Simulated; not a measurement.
# C₂F (quartet): wB97M-V, B2PLYP, RPA-PBE over vertical spin and charge gaps and displaced geometries, cc-pVDZ

Aim: run C₂F (quartet) with these functionals over vertical spin and charge gaps and displaced geometries, and hold them against the top wave-function level at the same points.

Method: cc-pVDZ, all electrons in the functionals, frozen cores in the correlation of double hybrids and RPA; program: unnamed code, Gaussian basis.

To be run: wB97M-V, B2PLYP, RPA-PBE, at charge 0, quartet; charge 0, doublet; charge 0, sextet; charge 1, triplet; charge 1, quintet; displaced geometry v1; displaced geometry v2.

27 further runs of the same task are left out: 6 for a known fault of the program, 11 that didn't finish, 10 set aside as unsound or not needed.

### Step 1. The geometry

The geometry is a PBE0/def2-TZVP stationary point (not a proven minimum).

3 atoms, charge 0, spin multiplicity 4.

Atoms are counted from 1 here; the program's logs count them from 0.

Bond lengths: C1–C2 1.444 Å, C2–F3 1.292 Å. Angles: C1–C2–F3 117.8°.

No dispersion term is added; wB97M-V holds VV10 nonlocal correlation.

The geometry shown and the zero of energy belong to the point charge 0, quartet. The yardstick, UCCSD(T), and other wave-function levels (R restricted, U unrestricted, valence and pair active spaces) come from earlier runs.

### Step 2. wB97M-V, charge 0, quartet

in.yaml reads:

```yaml
crystal:
  periodic: [false, false, false]
  atoms:
    - {symbol: C, position_ang: [0.000000, -0.230648, 1.382426]}
    - {symbol: C, position_ang: [0.000000, 0.503978, 0.138719]}
    - {symbol: F, position_ang: [0.000000, -0.172798, -0.961661]}
basis:
  gaussian: {orbitals: cc-pVDZ}
magnetization: {spin_polarized: true, initial_magnetization: 3}
hamiltonian: {xc: {name: wB97M-V}}
output: {orbitals: {seedname: orbitals}}
```

Command:

```console
$ dft run in.yaml --threads 1 --pin off --events-out ev --progress --plain --max-ram 2393MiB
```

Log (excerpt; [...] marks lines left out):

```text
Functional definition: wB97M-V
  name "wB97M-V"
  cite "Mardirossian & Head-Gordon, J. Chem. Phys. 144, 214110 (2016) doi:10.1063/1.4952647"
  cite "Becke, J. Chem. Phys. 107, 8554 (1997) doi:10.1063/1.475007"
  cite "Vydrov & Van Voorhis, J. Chem. Phys. 133, 244103 (2010) doi:10.1063/1.3521275"
  # Of w^i u^j: cxij and so on, Table III.
[...]
  gx(w, u) = 1 - cx + cx01*u + cx10*w
  gss(w, u) = css00 + css04*u^4 + css10*w + css20*w^2 + css43*w^4*u^3
  gos(w, u) = cos00 + cos10*w + (cos20 + cos21*u)*w^2 + (cos60 + cos61*u)*w^6
[...]
      + integral(e_c_pw_mod_opposite_spin*gos(b97_w_opposite, b97_u_opposite)) + vv10(b, c)
394 factors; integrals over basis functions are off by at most 1.2e-3 eV
100 factors; integrals over basis functions are off by at most 1.5e-5 eV
[...]
mean field -4781.24870280 eV, -175.7076489811 hartree, gradient 5.5e-5 eV, S^2 3.752956; 1 other end points of the search recorded, 0 dependent functions left out
reference -4781.24872130 eV, -175.7076496610 hartree; 12, 9 occupied and 30, 33 virtual orbitals, 394 factors
Total energy: -4781.24872130 eV, -175.7076496610 hartree
```

It took 5.5 s on 1 thread of Arm Neoverse V1, shared host.

From the report: ⟨S²⟩ of the determinant 3.753 (pure quartet: 3.75).

### Step 3. wB97M-V, charge 0, doublet

in.yaml: that of step 2 with these lines changed.

```diff
@@ -8,3 +8,3 @@
   gaussian: {orbitals: cc-pVDZ}
-magnetization: {spin_polarized: true, initial_magnetization: 3}
+magnetization: {spin_polarized: true, initial_magnetization: 1}
 hamiltonian: {xc: {name: wB97M-V}}
```

Same command.

Log (excerpt; [...] marks lines left out):

```text
Functional definition: wB97M-V
  name "wB97M-V"
  cite "Mardirossian & Head-Gordon, J. Chem. Phys. 144, 214110 (2016) doi:10.1063/1.4952647"
  cite "Becke, J. Chem. Phys. 107, 8554 (1997) doi:10.1063/1.475007"
  cite "Vydrov & Van Voorhis, J. Chem. Phys. 133, 244103 (2010) doi:10.1063/1.3521275"
  # Of w^i u^j: cxij and so on, Table III.
[...]
  gx(w, u) = 1 - cx + cx01*u + cx10*w
  gss(w, u) = css00 + css04*u^4 + css10*w + css20*w^2 + css43*w^4*u^3
  gos(w, u) = cos00 + cos10*w + (cos20 + cos21*u)*w^2 + (cos60 + cos61*u)*w^6
[...]
      + integral(e_c_pw_mod_opposite_spin*gos(b97_w_opposite, b97_u_opposite)) + vv10(b, c)
394 factors; integrals over basis functions are off by at most 1.2e-3 eV
100 factors; integrals over basis functions are off by at most 1.5e-5 eV
[...]
mean field -4782.30444810 eV, -175.7464469054 hartree, gradient 4.8e-6 eV, S^2 0.796472; 2 other end points of the search recorded, 0 dependent functions left out
reference -4782.30446690 eV, -175.7464475961 hartree; 11, 10 occupied and 31, 32 virtual orbitals, 394 factors
Total energy: -4782.30446690 eV, -175.7464475961 hartree
```

It took 9 s on 1 thread of Arm Neoverse V1, shared host.

From the report: ⟨S²⟩ of the determinant 0.796 (pure doublet: 0.75).

From charge 0, quartet: -1.056 eV.

### Step 4. wB97M-V, charge 0, sextet

in.yaml: that of step 3 with these lines changed.

```diff
@@ -8,4 +8,4 @@
   gaussian: {orbitals: cc-pVDZ}
-magnetization: {spin_polarized: true, initial_magnetization: 1}
+magnetization: {spin_polarized: true, initial_magnetization: 5}
 hamiltonian: {xc: {name: wB97M-V}}
-output: {orbitals: {seedname: orbitals}}
+output: {forces: true, orbitals: {seedname: orbitals}}
```

Same command.

Log (excerpt; [...] marks lines left out):

```text
Functional definition: wB97M-V
  name "wB97M-V"
  cite "Mardirossian & Head-Gordon, J. Chem. Phys. 144, 214110 (2016) doi:10.1063/1.4952647"
  cite "Becke, J. Chem. Phys. 107, 8554 (1997) doi:10.1063/1.475007"
  cite "Vydrov & Van Voorhis, J. Chem. Phys. 133, 244103 (2010) doi:10.1063/1.3521275"
  # Of w^i u^j: cxij and so on, Table III.
[...]
  gx(w, u) = 1 - cx + cx01*u + cx10*w
  gss(w, u) = css00 + css04*u^4 + css10*w + css20*w^2 + css43*w^4*u^3
  gos(w, u) = cos00 + cos10*w + (cos20 + cos21*u)*w^2 + (cos60 + cos61*u)*w^6
[...]
      + integral(e_c_pw_mod_opposite_spin*gos(b97_w_opposite, b97_u_opposite)) + vv10(b, c)
394 factors; integrals over basis functions are off by at most 1.2e-3 eV
100 factors; integrals over basis functions are off by at most 1.5e-5 eV
[...]
mean field -4777.13175467 eV, -175.5563539279 hartree, gradient 3.6e-5 eV, S^2 8.752832; 0 other end points of the search recorded, 0 dependent functions left out
[...]
reference -4777.13177301 eV, -175.5563546018 hartree; 13, 8 occupied and 29, 34 virtual orbitals, 394 factors
Total energy: -4777.13177301 eV, -175.5563546018 hartree
Atom 0 at     0.000000    -0.230648     1.382426 Å, force    -0.000000    -1.810206     3.063148 eV/Å
Atom 1 at     0.000000     0.503978     0.138719 Å, force     0.000000     2.750146    -1.536516 eV/Å
Atom 2 at     0.000000    -0.172798    -0.961661 Å, force    -0.000000    -0.939940    -1.526632 eV/Å
Dipole moment:     0.000000    -0.020032     0.084207 e Å
```

Run time: 4.5 s. Hardware: 1 thread of Arm Neoverse V1, shared host.

From the report: ⟨S²⟩ of the determinant 8.753 (pure sextet: 8.75).

From charge 0, quartet: +4.117 eV.

### Step 5. wB97M-V, charge 1, triplet

in.yaml: that of step 4 with these lines changed.

```diff
@@ -8,3 +8,4 @@
   gaussian: {orbitals: cc-pVDZ}
-magnetization: {spin_polarized: true, initial_magnetization: 5}
+total_charge: 1
+magnetization: {spin_polarized: true, initial_magnetization: 2}
 hamiltonian: {xc: {name: wB97M-V}}
```

Same command.

Log (excerpt; [...] marks lines left out):

```text
Functional definition: wB97M-V
  name "wB97M-V"
  cite "Mardirossian & Head-Gordon, J. Chem. Phys. 144, 214110 (2016) doi:10.1063/1.4952647"
  cite "Becke, J. Chem. Phys. 107, 8554 (1997) doi:10.1063/1.475007"
  cite "Vydrov & Van Voorhis, J. Chem. Phys. 133, 244103 (2010) doi:10.1063/1.3521275"
  # Of w^i u^j: cxij and so on, Table III.
[...]
  gx(w, u) = 1 - cx + cx01*u + cx10*w
  gss(w, u) = css00 + css04*u^4 + css10*w + css20*w^2 + css43*w^4*u^3
  gos(w, u) = cos00 + cos10*w + (cos20 + cos21*u)*w^2 + (cos60 + cos61*u)*w^6
[...]
      + integral(e_c_pw_mod_opposite_spin*gos(b97_w_opposite, b97_u_opposite)) + vv10(b, c)
394 factors; integrals over basis functions are off by at most 1.2e-3 eV
100 factors; integrals over basis functions are off by at most 1.5e-5 eV
[...]
mean field -4771.80658903 eV, -175.3606577003 hartree, gradient 7.0e-5 eV, S^2 2.055556; 0 other end points of the search recorded, 0 dependent functions left out
[...]
reference -4771.80660704 eV, -175.3606583620 hartree; 11, 9 occupied and 31, 33 virtual orbitals, 394 factors
Total energy: -4771.80660704 eV, -175.3606583620 hartree
Atom 0 at     0.000000    -0.230648     1.382426 Å, force    -0.000000     1.180771    -0.128290 eV/Å
Atom 1 at     0.000000     0.503978     0.138719 Å, force     0.000000    -3.582377    -1.745926 eV/Å
Atom 2 at     0.000000    -0.172798    -0.961661 Å, force     0.000000     2.401606     1.874215 eV/Å
Dipole moment:     0.000000     0.168745     0.387999 e Å
```

Run time: 6 s. Hardware: 1 thread of Arm Neoverse V1, shared host.

From the report: ⟨S²⟩ of the determinant 2.056 (pure triplet: 2.00).

From charge 0, quartet: +9.442 eV.

### Step 6. wB97M-V, charge 1, quintet

in.yaml: that of step 5 with these lines changed.

```diff
@@ -9,3 +9,3 @@
 total_charge: 1
-magnetization: {spin_polarized: true, initial_magnetization: 2}
+magnetization: {spin_polarized: true, initial_magnetization: 4}
 hamiltonian: {xc: {name: wB97M-V}}
```

Launched as before.

Log (excerpt; [...] marks lines left out):

```text
Functional definition: wB97M-V
  name "wB97M-V"
  cite "Mardirossian & Head-Gordon, J. Chem. Phys. 144, 214110 (2016) doi:10.1063/1.4952647"
  cite "Becke, J. Chem. Phys. 107, 8554 (1997) doi:10.1063/1.475007"
  cite "Vydrov & Van Voorhis, J. Chem. Phys. 133, 244103 (2010) doi:10.1063/1.3521275"
  # Of w^i u^j: cxij and so on, Table III.
[...]
  gx(w, u) = 1 - cx + cx01*u + cx10*w
  gss(w, u) = css00 + css04*u^4 + css10*w + css20*w^2 + css43*w^4*u^3
  gos(w, u) = cos00 + cos10*w + (cos20 + cos21*u)*w^2 + (cos60 + cos61*u)*w^6
[...]
      + integral(e_c_pw_mod_opposite_spin*gos(b97_w_opposite, b97_u_opposite)) + vv10(b, c)
394 factors; integrals over basis functions are off by at most 1.2e-3 eV
100 factors; integrals over basis functions are off by at most 1.5e-5 eV
[...]
mean field -4769.78527320 eV, -175.2863757135 hartree, gradient 3.2e-5 eV, S^2 6.002100; 0 other end points of the search recorded, 0 dependent functions left out
[...]
reference -4769.78529107 eV, -175.2863763701 hartree; 12, 8 occupied and 30, 34 virtual orbitals, 394 factors
Total energy: -4769.78529107 eV, -175.2863763701 hartree
Atom 0 at     0.000000    -0.230648     1.382426 Å, force     0.000000     0.972045    -1.126490 eV/Å
Atom 1 at     0.000000     0.503978     0.138719 Å, force    -0.000000    -2.517859    -0.823323 eV/Å
Atom 2 at     0.000000    -0.172798    -0.961661 Å, force     0.000000     1.545813     1.949812 eV/Å
Dipole moment:     0.000000     0.079157     0.572923 e Å
```

Run time: 4.6 s. Hardware: 1 thread of Arm Neoverse V1, shared host.

From the report: ⟨S²⟩ of the determinant 6.002 (pure quintet: 6.00).

From charge 0, quartet: +11.463 eV.

### Step 7. wB97M-V, displaced geometry v1

in.yaml reads:

```yaml
crystal:
  periodic: [false, false, false]
  atoms:
    - {symbol: C, position_ang: [-0.020581, -0.245205, 1.409284]}
    - {symbol: C, position_ang: [-0.021414, 0.473279, 0.154424]}
    - {symbol: F, position_ang: [0.026550, -0.144187, -0.988569]}
basis:
  gaussian: {orbitals: cc-pVDZ}
magnetization: {spin_polarized: true, initial_magnetization: 3}
hamiltonian: {xc: {name: wB97M-V}}
output: {orbitals: {seedname: orbitals}}
```

Same command.

Log (excerpt; [...] marks lines left out):

```text
Functional definition: wB97M-V
  name "wB97M-V"
  cite "Mardirossian & Head-Gordon, J. Chem. Phys. 144, 214110 (2016) doi:10.1063/1.4952647"
  cite "Becke, J. Chem. Phys. 107, 8554 (1997) doi:10.1063/1.475007"
  cite "Vydrov & Van Voorhis, J. Chem. Phys. 133, 244103 (2010) doi:10.1063/1.3521275"
  # Of w^i u^j: cxij and so on, Table III.
[...]
  gx(w, u) = 1 - cx + cx01*u + cx10*w
  gss(w, u) = css00 + css04*u^4 + css10*w + css20*w^2 + css43*w^4*u^3
  gos(w, u) = cos00 + cos10*w + (cos20 + cos21*u)*w^2 + (cos60 + cos61*u)*w^6
[...]
      + integral(e_c_pw_mod_opposite_spin*gos(b97_w_opposite, b97_u_opposite)) + vv10(b, c)
394 factors; integrals over basis functions are off by at most 1.2e-3 eV
100 factors; integrals over basis functions are off by at most 1.6e-5 eV
[...]
mean field -4781.22976333 eV, -175.7069529683 hartree, gradient 5.4e-5 eV, S^2 3.752834; 1 other end points of the search recorded, 0 dependent functions left out
reference -4781.22978183 eV, -175.7069536485 hartree; 12, 9 occupied and 30, 33 virtual orbitals, 394 factors
Total energy: -4781.22978183 eV, -175.7069536485 hartree
```

It took 5.5 s on 1 thread of Arm Neoverse V1, shared host.

From the report: ⟨S²⟩ of the determinant 3.753 (pure quartet: 3.75).

From charge 0, quartet: +0.019 eV.

### Step 8. wB97M-V, displaced geometry v2

in.yaml reads:

```yaml
crystal:
  periodic: [false, false, false]
  atoms:
    - {symbol: C, position_ang: [0.085006, -0.222365, 1.377682]}
    - {symbol: C, position_ang: [-0.079868, 0.520635, 0.145569]}
    - {symbol: F, position_ang: [-0.003248, -0.188565, -0.962992]}
basis:
  gaussian: {orbitals: cc-pVDZ}
magnetization: {spin_polarized: true, initial_magnetization: 3}
hamiltonian: {xc: {name: wB97M-V}}
output: {orbitals: {seedname: orbitals}}
```

The command is unchanged.

Log (excerpt; [...] marks lines left out):

```text
Functional definition: wB97M-V
  name "wB97M-V"
  cite "Mardirossian & Head-Gordon, J. Chem. Phys. 144, 214110 (2016) doi:10.1063/1.4952647"
  cite "Becke, J. Chem. Phys. 107, 8554 (1997) doi:10.1063/1.475007"
  cite "Vydrov & Van Voorhis, J. Chem. Phys. 133, 244103 (2010) doi:10.1063/1.3521275"
  # Of w^i u^j: cxij and so on, Table III.
[...]
  gx(w, u) = 1 - cx + cx01*u + cx10*w
  gss(w, u) = css00 + css04*u^4 + css10*w + css20*w^2 + css43*w^4*u^3
  gos(w, u) = cos00 + cos10*w + (cos20 + cos21*u)*w^2 + (cos60 + cos61*u)*w^6
[...]
      + integral(e_c_pw_mod_opposite_spin*gos(b97_w_opposite, b97_u_opposite)) + vv10(b, c)
395 factors; integrals over basis functions are off by at most 1.2e-3 eV
100 factors; integrals over basis functions are off by at most 1.5e-5 eV
[...]
mean field -4781.25331112 eV, -175.7078183337 hartree, gradient 6.2e-5 eV, S^2 3.753064; 1 other end points of the search recorded, 0 dependent functions left out
reference -4781.25332962 eV, -175.7078190136 hartree; 12, 9 occupied and 30, 33 virtual orbitals, 395 factors
Total energy: -4781.25332962 eV, -175.7078190136 hartree
```

It took 5.5 s on 1 thread of Arm Neoverse V1, shared host.

From the report: ⟨S²⟩ of the determinant 3.753 (pure quartet: 3.75).

From charge 0, quartet: -0.005 eV.

### Step 9. B2PLYP, charge 0, quartet

in.yaml reads:

```yaml
crystal:
  periodic: [false, false, false]
  atoms:
    - {symbol: C, position_ang: [0.000000, -0.230648, 1.382426]}
    - {symbol: C, position_ang: [0.000000, 0.503978, 0.138719]}
    - {symbol: F, position_ang: [0.000000, -0.172798, -0.961661]}
basis:
  gaussian: {orbitals: cc-pVDZ}
magnetization: {spin_polarized: true, initial_magnetization: 3}
hamiltonian: {xc: {name: B2PLYP}}
correlation: {electrons: outside_noble_gas}
```

Same command.

Log (excerpt; [...] marks lines left out):

```text
Functional definition: B2PLYP
  name "B2PLYP"
  cite "Grimme, J. Chem. Phys. 124, 034108 (2006) doi:10.1063/1.2148954"
  cite "Becke, Phys. Rev. A 38, 3098 (1988) doi:10.1103/PhysRevA.38.3098"
  cite "Lee, Yang & Parr, Phys. Rev. B 37, 785 (1988) doi:10.1103/PhysRevB.37.785"
[...]
394 factors; integrals over basis functions are off by at most 1.2e-3 eV
[...]
mean field -4775.15613236 eV, -175.4837511472 hartree, gradient 3.9e-6 eV, S^2 3.756372; 2 other end points of the search recorded, 0 dependent functions left out
3 core orbitals not correlated: weight in the atoms' cores, before any rotation towards them, 1.000 or more for the frozen orbitals, at most 0.000 for the correlated occupied ones
reference -4775.15621597 eV, -175.4837542198 hartree; 9, 6 occupied and 30, 33 virtual orbitals, 394 factors
second order -12.28462016 eV of doubles, -0.00000000 eV of singles
Total energy: -4778.47306341 eV, -175.6056461151 hartree
```

Run time: 1.8 s. Hardware: 1 thread of Arm Neoverse V1, shared host.

From the report: ⟨S²⟩ of the determinant 3.756 (pure quartet: 3.75).

### Step 10. B2PLYP, charge 0, doublet

in.yaml: that of step 9 with these lines changed.

```diff
@@ -8,3 +8,3 @@
   gaussian: {orbitals: cc-pVDZ}
-magnetization: {spin_polarized: true, initial_magnetization: 3}
+magnetization: {spin_polarized: true, initial_magnetization: 1}
 hamiltonian: {xc: {name: B2PLYP}}
```

Same command.

Log (excerpt; [...] marks lines left out):

```text
Functional definition: B2PLYP
  name "B2PLYP"
  cite "Grimme, J. Chem. Phys. 124, 034108 (2006) doi:10.1063/1.2148954"
  cite "Becke, Phys. Rev. A 38, 3098 (1988) doi:10.1103/PhysRevA.38.3098"
  cite "Lee, Yang & Parr, Phys. Rev. B 37, 785 (1988) doi:10.1103/PhysRevB.37.785"
[...]
394 factors; integrals over basis functions are off by at most 1.2e-3 eV
[...]
mean field -4775.98915245 eV, -175.5143640709 hartree, gradient 3.9e-6 eV, S^2 1.024149; 6 other end points of the search recorded, 0 dependent functions left out
3 core orbitals not correlated: weight in the atoms' cores, before any rotation towards them, 1.000 or more for the frozen orbitals, at most 0.000 for the correlated occupied ones
reference -4775.98923584 eV, -175.5143671354 hartree; 8, 7 occupied and 31, 32 virtual orbitals, 394 factors
second order -13.13457770 eV of doubles, -0.00000000 eV of singles
Total energy: -4779.53557182 eV, -175.6446925788 hartree
```

Wall time 3.4 s (1 thread of Arm Neoverse V1, shared host).

From the report: ⟨S²⟩ of the determinant 1.024 (pure doublet: 0.75).

From charge 0, quartet: -1.063 eV.

### Step 11. B2PLYP, charge 0, sextet

in.yaml: that of step 10 with these lines changed.

```diff
@@ -8,3 +8,3 @@
   gaussian: {orbitals: cc-pVDZ}
-magnetization: {spin_polarized: true, initial_magnetization: 1}
+magnetization: {spin_polarized: true, initial_magnetization: 5}
 hamiltonian: {xc: {name: B2PLYP}}
```

Launched as before.

Log (excerpt; [...] marks lines left out):

```text
Functional definition: B2PLYP
  name "B2PLYP"
  cite "Grimme, J. Chem. Phys. 124, 034108 (2006) doi:10.1063/1.2148954"
  cite "Becke, Phys. Rev. A 38, 3098 (1988) doi:10.1103/PhysRevA.38.3098"
  cite "Lee, Yang & Parr, Phys. Rev. B 37, 785 (1988) doi:10.1103/PhysRevB.37.785"
[...]
394 factors; integrals over basis functions are off by at most 1.2e-3 eV
[...]
mean field -4771.82263143 eV, -175.3612472476 hartree, gradient 2.0e-6 eV, S^2 8.754888; 0 other end points of the search recorded, 0 dependent functions left out
3 core orbitals not correlated: weight in the atoms' cores, before any rotation towards them, 1.000 or more for the frozen orbitals, at most 0.000 for the correlated occupied ones
reference -4771.82271078 eV, -175.3612501637 hartree; 10, 5 occupied and 29, 34 virtual orbitals, 394 factors
second order -10.21379922 eV of doubles, -0.00000000 eV of singles
Total energy: -4774.58043657 eV, -175.4625947172 hartree
```

It took 1.1 s on 1 thread of Arm Neoverse V1, shared host.

From the report: ⟨S²⟩ of the determinant 8.755 (pure sextet: 8.75).

From charge 0, quartet: +3.893 eV.

### Step 12. B2PLYP, charge 1, triplet

in.yaml: that of step 11 with these lines changed.

```diff
@@ -8,3 +8,4 @@
   gaussian: {orbitals: cc-pVDZ}
-magnetization: {spin_polarized: true, initial_magnetization: 5}
+total_charge: 1
+magnetization: {spin_polarized: true, initial_magnetization: 2}
 hamiltonian: {xc: {name: B2PLYP}}
```

The command is unchanged.

Log (excerpt; [...] marks lines left out):

```text
Functional definition: B2PLYP
  name "B2PLYP"
  cite "Grimme, J. Chem. Phys. 124, 034108 (2006) doi:10.1063/1.2148954"
  cite "Becke, Phys. Rev. A 38, 3098 (1988) doi:10.1103/PhysRevA.38.3098"
  cite "Lee, Yang & Parr, Phys. Rev. B 37, 785 (1988) doi:10.1103/PhysRevB.37.785"
[...]
394 factors; integrals over basis functions are off by at most 1.2e-3 eV
[...]
mean field -4765.76746974 eV, -175.1387241598 hartree, gradient 7.1e-6 eV, S^2 2.257832; 2 other end points of the search recorded, 0 dependent functions left out
3 core orbitals not correlated: weight in the atoms' cores, before any rotation towards them, 1.000 or more for the frozen orbitals, at most 0.000 for the correlated occupied ones
reference -4765.76756355 eV, -175.1387276073 hartree; 8, 6 occupied and 31, 33 virtual orbitals, 394 factors
second order -12.01701120 eV of doubles, -0.00000000 eV of singles
Total energy: -4769.01215658 eV, -175.2579642017 hartree
```

Wall time 2.9 s (1 thread of Arm Neoverse V1, shared host).

From the report: ⟨S²⟩ of the determinant 2.258 (pure triplet: 2.00).

From charge 0, quartet: +9.461 eV.

### Step 13. B2PLYP, charge 1, quintet

in.yaml: that of step 12 with these lines changed.

```diff
@@ -9,3 +9,3 @@
 total_charge: 1
-magnetization: {spin_polarized: true, initial_magnetization: 2}
+magnetization: {spin_polarized: true, initial_magnetization: 4}
 hamiltonian: {xc: {name: B2PLYP}}
```

Launched as before.

Log (excerpt; [...] marks lines left out):

```text
Functional definition: B2PLYP
  name "B2PLYP"
  cite "Grimme, J. Chem. Phys. 124, 034108 (2006) doi:10.1063/1.2148954"
  cite "Becke, Phys. Rev. A 38, 3098 (1988) doi:10.1103/PhysRevA.38.3098"
  cite "Lee, Yang & Parr, Phys. Rev. B 37, 785 (1988) doi:10.1103/PhysRevB.37.785"
[...]
394 factors; integrals over basis functions are off by at most 1.2e-3 eV
[...]
mean field -4764.18071065 eV, -175.0804118387 hartree, gradient 6.2e-6 eV, S^2 6.003538; 0 other end points of the search recorded, 0 dependent functions left out
3 core orbitals not correlated: weight in the atoms' cores, before any rotation towards them, 1.000 or more for the frozen orbitals, at most 0.000 for the correlated occupied ones
reference -4764.18080486 eV, -175.0804153010 hartree; 9, 5 occupied and 30, 34 virtual orbitals, 394 factors
second order -11.01812614 eV of doubles, -0.00000000 eV of singles
Total energy: -4767.15569892 eV, -175.1897406411 hartree
```

Wall time 1.2 s (1 thread of Arm Neoverse V1, shared host).

From the report: ⟨S²⟩ of the determinant 6.004 (pure quintet: 6.00).

From charge 0, quartet: +11.317 eV.

(Part 1 of 2 ends here.)
